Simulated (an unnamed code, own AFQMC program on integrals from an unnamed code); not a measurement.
# BSiH2 (doublet): AFQMC on the coupled-cluster ladder at scale of all distances = 1.527, cc-pVDZ, part 2 of 2

unnamed code, Gaussian basis, and an in-house AFQMC program on its integrals; all values are calculated; cc-pVDZ, frozen cores.

### 12 CCSD(T) on UHF

in.yaml

```yaml
crystal:
  periodic: [false, false, false]
  atoms:
    - {symbol: Si, position_ang: [-0.129797, 0.000001, 0.754777]}
    - {symbol: B, position_ang: [0.135098, -0.000002, -2.216984]}
    - {symbol: H, position_ang: [1.083825, -1.842842, 1.373851]}
    - {symbol: H, position_ang: [1.083826, 1.842843, 1.373848]}
basis:
  gaussian: {orbitals: cc-pVDZ}
magnetization: {spin_polarized: true, initial_magnetization: 1}
correlation: {method: ccsd_t, electrons: outside_noble_gas, hamiltonian_folder: ham}
```

Launch:

```bash
dft run in.yaml --threads 1 --pin off --events-out ev --progress --plain --max-ram 1382MiB
```

What it wrote, shortened:

```text
Functional definition: HF
  name "HF"
  cite "Fock, Z. Phys. 61, 126 (1930) doi:10.1007/BF01340294"
  parent pbe
[...]
402 factors; integrals over basis functions are off by at most 1.2e-3 eV
[...]
mean field -8556.14454902 eV, -314.4325126135 hartree, gradient 3.0e-6 eV, S^2 1.740666; 29 other end points of the search recorded, 0 dependent functions left out
determinant -8556.14454902 eV, -314.4325126135 hartree, with singles and doubles -8561.08051092 eV, -314.6139058677 hartree
determinant -8556.05001494 eV, -314.4290385500 hartree, with singles and doubles -8561.05500578 eV, -314.6129685711 hartree
determinant -8555.99847357 eV, -314.4271444396 hartree, with singles and doubles -8561.11706022 eV, -314.6152490296 hartree
determinant -8555.68916139 eV, -314.4157774266 hartree, with singles and doubles -8560.52795515 eV, -314.5935998176 hartree
[...]
determinant -8555.91131712 eV, -314.4239414991 hartree, with singles and doubles -8561.11595844 eV, -314.6152085397 hartree
determinant -8555.91131712 eV, -314.4239414991 hartree, with singles and doubles -8561.16569502 eV, -314.6170363254 hartree
determinant -8555.71976664 eV, -314.4169021490 hartree, with singles and doubles -8561.18020542 eV, -314.6175695730 hartree
6 core orbitals not correlated: weight in the atoms' cores, before any rotation towards them, 1.000 or more for the frozen orbitals, at most 0.000 for the correlated occupied ones
reference -8556.14454902 eV, -314.4325126135 hartree; 5, 4 occupied and 31, 32 virtual orbitals, 402 factors
second order -3.00753973 eV of doubles, -0.00000000 eV of singles
cycle   1  -4.98156430 eV  change    7.7e-6 eV  update   5.3e-6
[...]
cycle   4  -4.98152852 eV  change    2.8e-6 eV  update   1.6e-6
perturbative correction -0.23076954 eV, -0.0084806244 hartree
Total energy: -8561.35684709 eV, -314.6240610344 hartree
```

It took 11 s on 1 thread of Arm Neoverse V2, shared host.

From the report: ⟨S²⟩ of the determinant 1.741 (pure doublet: 0.75); correlation -5.2123 eV; T1 0.105; largest double amplitude 0.11. The determinant is far from a pure spin state, so its energy mixes those of several spin states (harmless only where they are near-degenerate, as at dissociation).

This run also writes the integrals to the folder ham.

### 13 CCSDT(Q) on UHF

Edit in.yaml of step 12 so:

```diff
@@ -10,2 +10,2 @@
 magnetization: {spin_polarized: true, initial_magnetization: 1}
-correlation: {method: ccsd_t, electrons: outside_noble_gas, hamiltonian_folder: ham}
+correlation: {method: ccsdt_q, electrons: outside_noble_gas}
```

Launched as before.

What it wrote, shortened:

```text
Functional definition: HF
  name "HF"
  cite "Fock, Z. Phys. 61, 126 (1930) doi:10.1007/BF01340294"
  parent pbe
[...]
772 factors; integrals over basis functions are off by at most 2.0e-7 eV
[...]
mean field -8556.14456455 eV, -314.4325131842 hartree, gradient 2.1e-6 eV, S^2 1.740665; 29 other end points of the search recorded, 0 dependent functions left out
determinant -8556.14456455 eV, -314.4325131842 hartree, with singles and doubles -8561.08055574 eV, -314.6139075148 hartree
determinant -8556.05004024 eV, -314.4290394799 hartree, with singles and doubles -8561.05505125 eV, -314.6129702418 hartree
determinant -8555.99851965 eV, -314.4271461329 hartree, with singles and doubles -8561.11709682 eV, -314.6152503745 hartree
determinant -8555.68918813 eV, -314.4157784095 hartree, with singles and doubles -8560.52801209 eV, -314.5936019099 hartree
[...]
determinant -8555.91134434 eV, -314.4239424996 hartree, with singles and doubles -8561.11599252 eV, -314.6152097922 hartree
determinant -8555.91134434 eV, -314.4239424996 hartree, with singles and doubles -8561.16573842 eV, -314.6170379204 hartree
determinant -8555.71978598 eV, -314.4169028595 hartree, with singles and doubles -8561.18024864 eV, -314.6175711611 hartree
6 core orbitals not correlated: weight in the atoms' cores, before any rotation towards them, 1.000 or more for the frozen orbitals, at most 0.000 for the correlated occupied ones
reference -8556.14456455 eV, -314.4325131842 hartree; 5, 4 occupied and 31, 32 virtual orbitals, 772 factors
second order -3.00758089 eV of doubles, -0.00000000 eV of singles
cycle   1  -3.83361909 eV  change   -8.3e-1 eV  update   1.2e-1
[...]
cycle  43  -5.37481129 eV  change    2.5e-7 eV  update   1.1e-6
perturbative correction -0.03140933 eV, -0.0011542718 hartree
Total energy: -8561.55078517 eV, -314.6311881276 hartree
```

It took 33 s on 1 thread of Arm Neoverse V2, shared host.

From the report: ⟨S²⟩ of the determinant 1.741 (pure doublet: 0.75); correlation -5.4062 eV; T1 0.129; largest double amplitude 0.13. The determinant is far from a pure spin state, so its energy mixes those of several spin states (harmless only where they are near-degenerate, as at dissociation).

### 14 Phaseless AFQMC, CISD trial on UHF

It reads the integrals that the CCSD(T) run on this determinant wrote.

Launch:

```bash
afqmc ham --method phaseless --trial cisd --walkers 60 --populations 1 --least-time 40 --time-step 0.005 --steps-per-block 50 --equilibration-blocks 40 --max-blocks 300 --target-error 0.00072 --factor-cut 1e-05 --start spin_pure --seed 5754 --release-times 0.24,0.51,0.99,1.62,2.4 --release-step 0.03 --release-every 4 --taylor-order 6
```

What it wrote:

```text
orbitals 36  electrons 5 4  factors 238 of 402
reference energy -314.43251261 Eh
CCSD correlation -0.18306663 Eh in 24 cycles, weight of the determinant in the CISD state 0.6404
energy of the start -314.568661 Eh
 block  time / (1/Eh)  mean weight  energy / Eh
     1     0.250  1.0000  -314.580017
     2     0.500  0.9988  -314.591346
     3     0.750  0.9996  -314.595817
     4     1.000  1.0017  -314.602338
     5     1.250  1.0002  -314.611130
     6     1.500  1.0008  -314.612831
     7     1.750  1.0001  -314.616531
     8     2.000  1.0011  -314.615143
     9     2.250  1.0003  -314.614376
    10     2.500  0.9971  -314.614688
    17     4.250  0.9999  -314.623838
    25     6.250  0.9997  -314.624236
    33     8.250  0.9983  -314.643780
    41    10.250  0.9997  -314.612126
    49    12.250  0.9996  -314.623271
    57    14.250  1.0000  -314.629638
    65    16.250  1.0008  -314.630337
    73    18.250  1.0002  -314.631507
    81    20.250  0.9991  -314.635763
    89    22.250  1.0001  -314.624014
    97    24.250  0.9994  -314.616711
   105    26.250  1.0002  -314.624817
   113    28.250  1.0020  -314.628594
   121    30.250  0.9983  -314.619510
   129    32.250  0.9985  -314.628439
   137    34.250  1.0001  -314.634554
   145    36.250  0.9990  -314.636111
   153    38.250  1.0003  -314.623806
   161    40.250  1.0016  -314.640002
   169    42.250  0.9975  -314.613129
   177    44.250  0.9997  -314.644257
   185    46.250  0.9993  -314.623818
   193    48.250  0.9983  -314.631264
   201    50.250  1.0018  -314.628729
   209    52.250  1.0008  -314.631552
   217    54.250  0.9993  -314.622893
   225    56.250  1.0013  -314.620920
   233    58.250  1.0018  -314.624306
   241    60.250  1.0000  -314.626227
   249    62.250  0.9985  -314.626813
   257    64.250  1.0002  -314.633097
   265    66.250  0.9992  -314.625809
   273    68.250  1.0006  -314.631764
   281    70.250  0.9998  -314.631821
   289    72.250  0.9982  -314.627334
   297    74.250  1.0009  -314.631953
   305    76.250  1.0002  -314.625377
   313    78.250  1.0009  -314.616359
   321    80.250  1.0012  -314.623579
   329    82.250  0.9984  -314.626380
   337    84.250  1.0011  -314.616612
blocks merged  error / Eh  count
     1  0.000438  300
     2  0.000546  150
     4  0.000678  75
     8  0.000783  37
    16  0.000896  18
    32  0.000963  9
released: time / (1/Eh)  energy / Eh  error  mean overlap
  0.24  -314.629662  0.001204  0.9915
  0.51  -314.630149  0.001104  0.9832
  0.99  -314.631476  0.001484  0.9827
  1.62  -314.629714  0.001832  0.9913
  2.40  -314.629856  0.002361  0.9906
energy -314.628669 +/- 0.000896 Eh
```

Energy -8561.4822 ± 0.0244 eV. Caveats: constraint bias not in the error.

### 15 All levels side by side

On the ROHF determinant, counted from CCSDT(Q) (a yardstick, not exact):

```
                                                             level  energy (eV)  from CCSDT(Q) (kJ/mol)  statistical error (kJ/mol)
                                                                HF   -8555.5040                  +583.5                                     
                                                               MP2   -8559.4330                  +204.4                                     
                                                              CCSD   -8561.1894                   +35.0                                     
                                                           CCSD(T)   -8561.4339                   +11.4                                     
                                                          CCSDT(Q)   -8561.5518                     0.0                                     
               Phaseless AFQMC, CISD trial, step 0.005, 60 walkers   -8561.4325                   +11.5                         1.7
Phaseless AFQMC, single-determinant trial, step 0.005, 120 walkers   -8561.1620                   +37.6                         7.4
```

On the UHF determinant, counted from CCSDT(Q) (a yardstick, not exact):

```
                                              level  energy (eV)  from CCSDT(Q) (kJ/mol)  statistical error (kJ/mol)
                                                 HF   -8556.1445                  +521.6                                     
                                                MP2   -8559.1521                  +231.4                                     
                                               CCSD   -8561.1261                   +41.0                                     
                                            CCSD(T)   -8561.3568                   +18.7                                     
                                           CCSDT(Q)   -8561.5508                     0.0                                     
Phaseless AFQMC, CISD trial, step 0.005, 60 walkers   -8561.4822                    +6.6                         2.4
```

The functionals' totals stand on their own zeros and serve differences with other points: PBE -8571.170 eV; r2SCAN -8574.831 eV; PBE0 -8571.618 eV; B3LYP -8577.018 eV; wB97M-V -8574.877 eV; B2PLYP -8571.595 eV.

### 16 Summary of results

This closing draws on all 2 parts.

| quantity | value |
| --- | --- |
| CCSD(T) on ROHF from CCSDT(Q) | +11.4 kJ/mol |
| Phaseless AFQMC, CISD trial on ROHF from CCSDT(Q) | +11.5 ± 1.7 kJ/mol |
| Phaseless AFQMC, single-determinant trial on ROHF from CCSDT(Q) | +37.6 ± 7.4 kJ/mol |
| CCSD(T) on UHF from CCSDT(Q) | +18.7 kJ/mol |
| Phaseless AFQMC, CISD trial on UHF from CCSDT(Q) | +6.6 ± 2.4 kJ/mol |

In words: On ROHF the phaseless walk with the CISD trial lies +11.5 kJ/mol from CCSDT(Q), 7 times its error bar. On UHF the phaseless walk with the CISD trial lies +6.6 kJ/mol from CCSDT(Q), within three error bars. Error bars are statistical and leave out the constraint, the time step and what remains of the start.
